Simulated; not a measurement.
# NS (doublet): the correlation ladder at distance N1–S2 = 2.003 Å, cc-pVDZ, part 2 of 2

Gaussian basis; cc-pVDZ, core rule «outside noble gas», up to 6 orbitals frozen. Earlier steps stand in the parts before.

### 11 CASSCF and MRCISD+Q, 11 electrons in 8 orbitals

The input, in.yaml:

```yaml
crystal:
  periodic: [false, false, false]
  atoms:
    - {symbol: N, position_ang: [0.000000, 0.000000, 0.000000]}
    - {symbol: S, position_ang: [0.000000, 0.000000, 2.003000]}
basis:
  gaussian: {orbitals: cc-pVDZ}
magnetization: {spin_polarized: false, initial_magnetization: 1}
correlation: {method: fic_mrcisd_q, electrons: outside_noble_gas, active_space: {window: {electrons: 11, orbitals: 8}, shells: [{species: "N", l: s, shell: 2}, {species: "N", l: p, shell: 2}, {species: S, l: s, shell: 3}, {species: S, l: p, shell: 3}]}}
```

Started as:

```console
dft run in.yaml --threads 1 --pin off --events-out ev --progress --plain --max-ram 2393MiB
```

Output, shortened:

```text
Functional definition: HF
  name "HF"
  cite "Fock, Z. Phys. 61, 126 (1930) doi:10.1007/BF01340294"
  parent pbe
[...]
577 factors; integrals over basis functions are off by at most 1.7e-7 eV
[...]
mean field -12293.35752033 eV, -451.7725561350 hartree, gradient 2.8e-6 eV, S^2 0.750000; 8 other end points of the search recorded, 0 dependent functions left out
reference -12293.35752033 eV, -451.7725561350 hartree; 12, 11 occupied and 20, 21 virtual orbitals, 577 factors
state -12297.80180852 eV, -451.9358807135 hartree
contracted CI cycle   1: correlation 0.00000000 eV, 0.0000000000 hartree, residual 1.98e1 eV
contracted CI cycle   2: correlation -5.12245255 eV, -0.1882466591 hartree, residual 3.38e0 eV
contracted CI cycle   3: correlation -5.28311716 eV, -0.1941509747 hartree, residual 6.48e-1 eV
contracted CI cycle   4: correlation -5.28914223 eV, -0.1943723918 hartree, residual 1.56e-1 eV
contracted CI cycle   5: correlation -5.28947410 eV, -0.1943845878 hartree, residual 3.81e-2 eV
contracted CI cycle   6: correlation -5.28949274 eV, -0.1943852729 hartree, residual 8.48e-3 eV
contracted CI cycle   7: correlation -5.28949366 eV, -0.1943853067 hartree, residual 2.05e-3 eV
contracted CI cycle   8: correlation -5.28949372 eV, -0.1943853087 hartree, residual 4.52e-4 eV
state -12297.80180852 eV, -451.9358807135 hartree; corrected -12303.50894374 eV, -452.1456140644 hartree
Total energy: -12303.50894374 eV, -452.1456140644 hartree
Checks for a lower state left out: starts, orbital_swaps
```

Run time: 2.1 s. Hardware: 1 thread of Intel Xeon Platinum 8488C, shared host.

From the report: 392 determinants; active occupations 2.00, 1.99, 1.97, 1.88, 1.64, 1.03, 0.36, 0.13.

### 12 CASSCF and NEVPT2, 11 electrons in 8 orbitals

The input, in.yaml:

```yaml
crystal:
  periodic: [false, false, false]
  atoms:
    - {symbol: N, position_ang: [0.000000, 0.000000, 0.000000]}
    - {symbol: S, position_ang: [0.000000, 0.000000, 2.003000]}
basis:
  gaussian: {orbitals: cc-pVDZ}
magnetization: {spin_polarized: false, initial_magnetization: 1}
correlation: {method: sc_nevpt2, electrons: outside_noble_gas, active_space: {window: {electrons: 11, orbitals: 8}, shells: [{species: "N", l: s, shell: 2}, {species: "N", l: p, shell: 2}, {species: S, l: s, shell: 3}, {species: S, l: p, shell: 3}]}}
```

The command is unchanged.

Output, shortened:

```text
Functional definition: HF
  name "HF"
  cite "Fock, Z. Phys. 61, 126 (1930) doi:10.1007/BF01340294"
  parent pbe
[...]
577 factors; integrals over basis functions are off by at most 1.7e-7 eV
[...]
mean field -12293.35752033 eV, -451.7725561350 hartree, gradient 2.8e-6 eV, S^2 0.750000; 8 other end points of the search recorded, 0 dependent functions left out
reference -12293.35752033 eV, -451.7725561350 hartree; 12, 11 occupied and 20, 21 virtual orbitals, 577 factors
state -12297.80180852 eV, -451.9358807135 hartree
state -12297.80180852 eV, -451.9358807135 hartree; corrected -12302.35043763 eV, -452.1030397502 hartree
Total energy: -12302.35043763 eV, -452.1030397502 hartree
Checks for a lower state left out: starts, orbital_swaps
```

It took 1.3 s on 1 thread of Intel Xeon Platinum 8488C, shared host.

From the report: 392 determinants; active occupations 2.00, 1.99, 1.97, 1.88, 1.64, 1.03, 0.36, 0.13.

### 13 How many determinants matter

Natural occupations of the CASSCF valence state about the gap (report; correlated orbitals 2 to 8): 1.992, 1.966, 1.879, 1.643, 1.032, 0.363, 0.127. The count of effectively unpaired electrons, Σ n²(2 − n)², is 1.81; a single determinant of this spin has 1.

### 14 The ladder

No level here is safe as a reference; RCCSDT(Q) serves as a yardstick only. Rows without a time come out of other runs: HF, MP2 and CCSD of CCSD(T), CCSDT of CCSDT(Q), CASSCF and MRCISD of the multireference runs.

Differences are taken before rounding.

```
          method  energy from the lowest RHF (kJ/mol)  from RCCSDT(Q) (kJ/mol)   time
             RHF                                  0.0                   +980.2       
             UHF                               -297.9                   +682.3       
            RMP2                               -788.9                   +191.2       
            UMP2                               -794.9                   +185.3       
            CISD                               -702.7                   +277.5  1.6 s
           RCCSD                               -898.3                    +81.8       
           UCCSD                               -927.0                    +53.2       
        RCCSD(T)                               -973.9                     +6.3  2.7 s
        UCCSD(T)                               -953.3                    +26.9    2 s
         BCCD(T)                               -956.7                    +23.4  2.8 s
          RCCSDT                               -968.5                    +11.7       
          UCCSDT                               -971.2                     +9.0       
       RCCSDT(Q)                               -980.2                        0   10 s
       UCCSDT(Q)                               -978.2                     +2.0  9.5 s
     CASSCF pair                               -248.9                   +731.3       
     NEVPT2 pair                               -843.2                   +137.0  1.1 s
     MRCISD pair                               -879.2                   +101.0       
   MRCISD+Q pair                               -958.6                    +21.6  1.4 s
  CASSCF valence                               -428.8                   +551.4       
  NEVPT2 valence                               -867.7                   +112.5  1.3 s
  MRCISD valence                               -939.2                    +41.0       
MRCISD+Q valence                               -979.5                     +0.7  2.1 s
```

Among the levels timed on like hardware and quicker than the yardstick, those that no quicker one beats, quickest first: NEVPT2 pair (1.1 s, +137.0 kJ/mol); NEVPT2 valence (1.3 s, +112.5 kJ/mol); MRCISD+Q pair (1.4 s, +21.6 kJ/mol); MRCISD+Q valence (2.1 s, +0.7 kJ/mol).

The program flags RCCSD(T), BCCD(T), RCCSDT(Q) as in doubt (see the logs), so the zero of the table is itself unsure.

### 15 Outcome

This closing draws on all 2 parts.

```
                      quantity          value
RCCSDT(Q) below the RHF energy    -10.1590 eV
           RMP2 from RCCSDT(Q)  +191.2 kJ/mol
           UMP2 from RCCSDT(Q)  +185.3 kJ/mol
          RCCSD from RCCSDT(Q)   +81.8 kJ/mol
       RCCSD(T) from RCCSDT(Q)    +6.3 kJ/mol
       UCCSD(T) from RCCSDT(Q)   +26.9 kJ/mol
      UCCSDT(Q) from RCCSDT(Q)    +2.0 kJ/mol
    NEVPT2 pair from RCCSDT(Q)  +137.0 kJ/mol
  MRCISD+Q pair from RCCSDT(Q)   +21.6 kJ/mol
 NEVPT2 valence from RCCSDT(Q)  +112.5 kJ/mol
                 T1 diagnostic          0.126
effectively unpaired electrons           1.81
```

In words: RCCSD(T) lands +6.3 kJ/mol from the yardstick (0.6 % of the correlation energy). CCSD(T) misses by +6.3 kJ/mol on the restricted determinant and by +26.9 kJ/mol on the unrestricted one; the two need not hold the same state or core. With 1.8 effectively unpaired electrons against 1 the state is strongly multireference. Coupled cluster took another determinant than the lowest Hartree-Fock one. Warnings: spin contamination; coupled cluster took another determinant than the lowest; large T1 diagnostic.
